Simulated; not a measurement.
# C₅H₅N: a spread of methods and bases

Aim: run C₅H₅N under a spread of inputs, and see what each costs and gives.

Computed with an electronic-structure code, Gaussian basis. Level: the settings change from run to run.

## (1) The molecule

An earlier PBE0-D4 in a triple-zeta def2 set relaxation fixed the geometry.

SMILES `C=C/C=C/C#N`, 11 atoms, charge 0, spin multiplicity 1.

Atoms are counted from 1 here; the program's logs count them from 0.

Bond lengths: C1–C2 1.333 Å, C1–H7 1.083 Å, C1–H8 1.085 Å, C2–C3 1.442 Å, C2–H9 1.087 Å, C3–C4 1.341 Å, C3–H10 1.087 Å, C4–C5 1.417 Å, C4–H11 1.085 Å, C5–N6 1.153 Å. Angles: C2–C1–H7 121.6°, C2–C1–H8 121.2°, H7–C1–H8 117.2°, C1–C2–C3 123.1°, C1–C2–H9 119.9°, C3–C2–H9 117.0°, C2–C3–C4 123.5°, C2–C3–H10 117.4°, C4–C3–H10 119.1°, C3–C4–C5 122.6°, C3–C4–H11 121.0°, C5–C4–H11 116.4°, C4–C5–N6 179.1°.

As a file:

```
C     1.6366   -1.3841   -0.5574
C     0.5905   -0.5830   -0.7614
C    -0.0864    0.1139    0.3036
C    -1.1390    0.9217    0.1076
C    -1.7905    1.5975    1.1686
N    -2.3323    2.1550    2.0203
H     2.1269   -1.8958   -1.3760
H     2.0323   -1.5503    0.4391
H     0.2116   -0.4318   -1.7691
H     0.2870   -0.0328    1.3133
H    -1.5367    1.0897   -0.8884
```

## (2) SVWN5/def2-mTZVPP

Options: charge -1, multiplicity 2.

Contents of in.yaml:

```yaml
crystal:
  periodic: [false, false, false]
  atoms:
    - {symbol: C, position_ang: [1.636558, -1.384104, -0.557415]}
    - {symbol: C, position_ang: [0.590543, -0.582953, -0.761421]}
    - {symbol: C, position_ang: [-0.086427, 0.113850, 0.303552]}
    - {symbol: C, position_ang: [-1.138998, 0.921693, 0.107574]}
    - {symbol: C, position_ang: [-1.790498, 1.597537, 1.168556]}
    - {symbol: N, position_ang: [-2.332304, 2.155029, 2.020289]}
    - {symbol: H, position_ang: [2.126879, -1.895824, -1.376048]}
    - {symbol: H, position_ang: [2.032312, -1.550285, 0.439055]}
    - {symbol: H, position_ang: [0.211617, -0.431819, -1.769102]}
    - {symbol: H, position_ang: [0.287006, -0.032827, 1.313348]}
    - {symbol: H, position_ang: [-1.536688, 1.089713, -0.888378]}
basis:
  gaussian: {orbitals: def2-mTZVPP}
total_charge: -1
magnetization: {spin_polarized: true, initial_magnetization: 1}
hamiltonian: {xc: {name: SVWN5}}
```

Launch:

```
dft run in.yaml --threads 4 --pin off --events-out ev --progress --plain --max-ram 10444MiB
```

Output:

```text
Functional definition: SVWN5
  name "SVWN5"
  cite "Dirac, Proc. Camb. Phil. Soc. 26, 376 (1930) doi:10.1017/S0305004100016108"
  cite "Slater, Phys. Rev. 81, 385 (1951) doi:10.1103/PhysRev.81.385"
  cite "Vosko, Wilk & Nusair, Can. J. Phys. 58, 1200 (1980) doi:10.1139/p80-159"
  exchange = slater_x
  correlation = vwn5_c
1364 factors; their error is unknown
mean field evaluation 1: about -6684.8359 eV, gradient 5.0e1 eV
mean field evaluation 2: about -6665.7103 eV, gradient 7.8e1 eV
mean field evaluation 4: about -6696.4170 eV, gradient 8.0e0 eV
mean field evaluation 8: about -6696.7226 eV, gradient 1.2e-1 eV
mean field evaluation 16: about -6696.6958 eV, gradient 1.3e-3 eV
mean field -6696.69584389 eV, -246.0990330795 hartree, gradient 2.2e-5 eV, S^2 0.751361; 0 other end points of the search recorded, 0 dependent functions left out
reference -6696.69587878 eV, -246.0990343616 hartree; 22, 21 occupied and 122, 123 virtual orbitals, 1364 factors
Total energy: -6696.69587878 eV, -246.0990343616 hartree
```

Wall time 0.6 s (4 threads of Intel Xeon 6975P-C, shared host).

⟨S²⟩ 0.751.

## (3) B2PLYP/6-31G*

Options: atoms shaken by 0.03 Å.

Contents of in.yaml:

```yaml
crystal:
  periodic: [false, false, false]
  atoms:
    - {symbol: C, position_ang: [1.600502, -1.351445, -0.533450]}
    - {symbol: C, position_ang: [0.591898, -0.598546, -0.727524]}
    - {symbol: C, position_ang: [-0.092703, 0.110078, 0.351591]}
    - {symbol: C, position_ang: [-1.187876, 0.968470, 0.098619]}
    - {symbol: C, position_ang: [-1.794812, 1.605182, 1.138280]}
    - {symbol: N, position_ang: [-2.280762, 2.177875, 2.073900]}
    - {symbol: H, position_ang: [2.142584, -1.919440, -1.364219]}
    - {symbol: H, position_ang: [2.038353, -1.528270, 0.455625]}
    - {symbol: H, position_ang: [0.200102, -0.464856, -1.852303]}
    - {symbol: H, position_ang: [0.298822, -0.042041, 1.307211]}
    - {symbol: H, position_ang: [-1.544023, 1.129197, -0.844158]}
basis:
  gaussian: {orbitals: "6-31G*"}
hamiltonian: {xc: {name: B2PLYP}}
output: {forces: true}
```

The command is unchanged.

Output:

```text
Functional definition: B2PLYP
  name "B2PLYP"
  cite "Grimme, J. Chem. Phys. 124, 034108 (2006) doi:10.1063/1.2148954"
  cite "Becke, Phys. Rev. A 38, 3098 (1988) doi:10.1103/PhysRevA.38.3098"
  cite "Lee, Yang & Parr, Phys. Rev. B 37, 785 (1988) doi:10.1103/PhysRevB.37.785"
  parameter a = 0.53
  parameter c = 0.27
  exchange = (1 - a)*b88_x + a*exact_x
  correlation = (1 - c)*lyp_c + c*(mp2_os + mp2_ss)
1019 factors; integrals over basis functions are off by at most 6.8e-4 eV
mean field evaluation 1: about -6735.2593 eV, gradient 4.2e1 eV
mean field evaluation 2: about -6735.2645 eV, gradient 4.2e1 eV
mean field evaluation 4: about -6739.0031 eV, gradient 1.3e1 eV
mean field evaluation 8: about -6739.4050 eV, gradient 1.3e-1 eV
mean field evaluation 16: about -6739.4050 eV, gradient 9.6e-5 eV
mean field -6739.40504584 eV, -247.6685673017 hartree, gradient 7.5e-6 eV, S^2 0.000000; 0 other end points of the search recorded, 0 dependent functions left out
6 core orbitals not correlated: weight in the atoms' cores, before any rotation towards them, 1.000 or more for the frozen orbitals, at most 0.000 for the correlated occupied ones
reference -6739.40518277 eV, -247.6685723337 hartree; 15, 15 occupied and 79, 79 virtual orbitals, 1019 factors
second order -27.06807249 eV of doubles, -0.00000000 eV of singles
the calculation of the forces begins
Total energy: -6746.71356234 eV, -247.9371503292 hartree
Atom 0 at     1.600502    -1.351445    -0.533450 Å, force     4.971053    -3.954959    -0.175413 eV/Å
Atom 1 at     0.591898    -0.598546    -0.727524 Å, force    -4.528426     3.079422    -3.155547 eV/Å
Atom 2 at    -0.092703     0.110078     0.351591 Å, force    -2.423701     1.617268    -3.144776 eV/Å
Atom 3 at    -1.187876     0.968470     0.098619 Å, force     4.154422    -3.266409     1.631662 eV/Å
Atom 4 at    -1.794812     1.605182     1.138280 Å, force    -2.207357     2.687228     4.193087 eV/Å
Atom 5 at    -2.280762     2.177875     2.073900 Å, force     0.975189    -1.282537    -2.091765 eV/Å
Atom 6 at     2.142584    -1.919440    -1.364219 Å, force    -0.921257     0.955441     1.160911 eV/Å
Atom 7 at     2.038353    -1.528270     0.455625 Å, force    -0.215073     0.117901    -0.183612 eV/Å
Atom 8 at     0.200102    -0.464856    -1.852303 Å, force     0.683109    -0.147306     2.725917 eV/Å
Atom 9 at     0.298822    -0.042041     1.307211 Å, force     0.330043    -0.060785     1.700756 eV/Å
Atom 10 at    -1.544023     1.129197    -0.844158 Å, force    -0.818001     0.254737    -2.661220 eV/Å
Dipole moment:     0.528046    -0.522162    -0.599206 e Å
```

It took 1.9 s on 4 threads of Intel Xeon 6975P-C, shared host.

Largest force 6.355 eV/Å, dipole 4.58 D.

## (4) revPBE/pcseg-2

Set apart from the defaults: atoms shaken by 0.08 Å.

Contents of in.yaml:

```yaml
crystal:
  periodic: [false, false, false]
  atoms:
    - {symbol: C, position_ang: [1.505954, -1.425724, -0.569115]}
    - {symbol: C, position_ang: [0.440651, -0.580125, -0.730617]}
    - {symbol: C, position_ang: [0.054182, 0.272705, 0.442245]}
    - {symbol: C, position_ang: [-1.196320, 0.969936, 0.198948]}
    - {symbol: C, position_ang: [-1.879964, 1.486050, 1.289128]}
    - {symbol: N, position_ang: [-2.450543, 2.116630, 1.983385]}
    - {symbol: H, position_ang: [2.141087, -1.817773, -1.437388]}
    - {symbol: H, position_ang: [2.029491, -1.588887, 0.516151]}
    - {symbol: H, position_ang: [0.275123, -0.383756, -1.588687]}
    - {symbol: H, position_ang: [0.263656, 0.018693, 1.312212]}
    - {symbol: H, position_ang: [-1.459511, 1.111106, -0.737674]}
basis:
  gaussian: {orbitals: pcseg-2}
hamiltonian: {xc: {name: revPBE}}
```

Same command.

Output:

```text
Functional definition: revPBE
  name "revPBE"
  cite "Zhang & Yang, Phys. Rev. Lett. 80, 890 (1998) doi:10.1103/PhysRevLett.80.890"
  cite "Perdew, Burke & Ernzerhof, Phys. Rev. Lett. 77, 3865 (1996) doi:10.1103/PhysRevLett.77.3865"
  parameter kappa = 1.245
  parameter beta = 0.06672455060314922
  exchange = pbe_x(kappa = kappa, mu = beta*pi^2/3)
  correlation = pbe_c(beta = beta)
1212 factors; their error is unknown
mean field evaluation 1: about -6738.7265 eV, gradient 7.6e1 eV
mean field evaluation 2: about -6725.0579 eV, gradient 1.0e2 eV
mean field evaluation 4: about -6751.8840 eV, gradient 1.4e1 eV
mean field evaluation 8: about -6752.3658 eV, gradient 4.7e-1 eV
mean field evaluation 16: about -6752.2808 eV, gradient 2.7e-3 eV
mean field -6752.28080436 eV, -248.1417427000 hartree, gradient 1.9e-5 eV, S^2 0.000000; 0 other end points of the search recorded, 0 dependent functions left out
reference -6752.28086678 eV, -248.1417449936 hartree; 21, 21 occupied and 229, 229 virtual orbitals, 1212 factors
Total energy: -6752.28086678 eV, -248.1417449936 hartree
```

Run time: 1 s. Hardware: 4 threads of Intel Xeon 6975P-C, shared host.

## (5) CAM-B3LYP/def2-TZVP

Set apart from the defaults: atoms shaken by 0.08 Å.

Contents of in.yaml:

```yaml
crystal:
  periodic: [false, false, false]
  atoms:
    - {symbol: C, position_ang: [1.769841, -1.357851, -0.408846]}
    - {symbol: C, position_ang: [0.397925, -0.542016, -0.647427]}
    - {symbol: C, position_ang: [-0.240089, 0.159459, 0.327004]}
    - {symbol: C, position_ang: [-1.237068, 0.781121, 0.151035]}
    - {symbol: C, position_ang: [-1.821772, 1.448386, 1.278344]}
    - {symbol: N, position_ang: [-2.223847, 1.950859, 2.165935]}
    - {symbol: H, position_ang: [2.000581, -2.011836, -1.304227]}
    - {symbol: H, position_ang: [2.004602, -1.681145, 0.485778]}
    - {symbol: H, position_ang: [0.312933, -0.448929, -1.804029]}
    - {symbol: H, position_ang: [0.215774, 0.079608, 1.354245]}
    - {symbol: H, position_ang: [-1.554659, 1.167107, -0.943630]}
basis:
  gaussian: {orbitals: def2-TZVP}
hamiltonian: {xc: {name: CAM-B3LYP}}
output: {forces: true}
```

Same command.

Output:

```text
Functional definition: CAM-B3LYP
  name "CAM-B3LYP"
  cite "Yanai, Tew & Handy, Chem. Phys. Lett. 393, 51 (2004) doi:10.1016/j.cplett.2004.06.011"
  cite "Iikura, Tsuneda, Yanai & Hirao, J. Chem. Phys. 115, 3540 (2001) doi:10.1063/1.1383587"
  cite "Becke, Phys. Rev. A 38, 3098 (1988) doi:10.1103/PhysRevA.38.3098"
  cite "Lee, Yang & Parr, Phys. Rev. B 37, 785 (1988) doi:10.1103/PhysRevB.37.785"
  cite "Vosko, Wilk & Nusair, Can. J. Phys. 58, 1200 (1980) doi:10.1139/p80-159"
  parameter alpha = 0.19
  parameter beta = 0.46
  parameter omega = 0.33/bohr
  parameter ac = 0.81
  # Exact exchange under (alpha + beta erf(omega r))/r, Becke's under what is left of 1/r.
  exchange = (1 - alpha - beta)*b88_x + beta*b88_x_sr(omega) + alpha*exact_x + beta*exact_x_lr(omega)
  correlation = (1 - ac)*vwn5_c + ac*lyp_c
1275 factors; their error is unknown
339 factors; integrals over basis functions are off by at most 1.5e-5 eV
mean field evaluation 1: about -6742.4060 eV, gradient 5.9e1 eV
mean field evaluation 2: about -6743.5832 eV, gradient 5.5e1 eV
mean field evaluation 4: about -6749.8903 eV, gradient 3.0e0 eV
mean field evaluation 8: about -6749.9096 eV, gradient 1.4e-1 eV
mean field evaluation 16: about -6749.8975 eV, gradient 8.3e-4 eV
mean field -6749.89745724 eV, -248.0541563086 hartree, gradient 1.8e-5 eV, S^2 0.000000; 0 other end points of the search recorded, 0 dependent functions left out
the calculation of the forces begins
reference -6749.89758906 eV, -248.0541611530 hartree; 21, 21 occupied and 195, 195 virtual orbitals, 1275 factors
Total energy: -6749.89758906 eV, -248.0541611530 hartree
Atom 0 at     1.769841    -1.357851    -0.408846 Å, force    -8.317110     3.335873    -6.615556 eV/Å
Atom 1 at     0.397925    -0.542016    -0.647427 Å, force     9.625138    -5.112535    -3.683891 eV/Å
Atom 2 at    -0.240089     0.159459     0.327004 Å, force     9.706972    -6.067374     4.349685 eV/Å
Atom 3 at    -1.237068     0.781121     0.151035 Å, force   -10.989588     9.033571    -3.586932 eV/Å
Atom 4 at    -1.821772     1.448386     1.278344 Å, force     2.212818    -3.114337    -6.218500 eV/Å
Atom 5 at    -2.223847     1.950859     2.165935 Å, force    -2.779185     3.367825     5.953346 eV/Å
Atom 6 at     2.000581    -2.011836    -1.304227 Å, force     0.225268     1.183648     1.200598 eV/Å
Atom 7 at     2.004602    -1.681145     0.485778 Å, force     1.472633    -1.189753     4.566072 eV/Å
Atom 8 at     0.312933    -0.448929    -1.804029 Å, force    -0.753113     0.109208     2.370784 eV/Å
Atom 9 at     0.215774     0.079608     1.354245 Å, force    -0.633098    -0.173080    -1.027073 eV/Å
Atom 10 at    -1.554659     1.167107    -0.943630 Å, force     0.229266    -1.373045     2.691466 eV/Å
Dipole moment:     0.414148    -0.428716    -0.616714 e Å
```

Wall time 1.9 s (4 threads of Intel Xeon 6975P-C, shared host); peak memory 0.6 GiB.

Largest force 14.671 eV/Å, dipole 4.12 D.

[end of part 1 of 2]
